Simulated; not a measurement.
Cs (bcc (W type), Im-3m) is relaxed with the unnamed program at the LDA level (PAW). What lattice parameters of the conventional cell result?

a = 5.759 Å.

Measured, for comparison: a (Å) 6.039 [static lattice; 0 K; as given in Gábor I. Csonka, John P. Perdew, Adrienn Ruzsinszky et al., Physical Review B (2009), arXiv:0903.4037] against 5.759. The calculation is for a static lattice.

The cell was relaxed with LDA under the symmetry of its start. The volume lies 13 % below the measured one (static lattice; 0 K; as given in Gábor I. Csonka, John P. Perdew, Adrienn Ruzsinszky et al., Physical Review B (2009), arXiv:0903.4037). Scalar-relativistic: spin–orbit coupling is off unless named, which matters more the heavier the elements.

Potentials: the later of the program's two PAW sets.
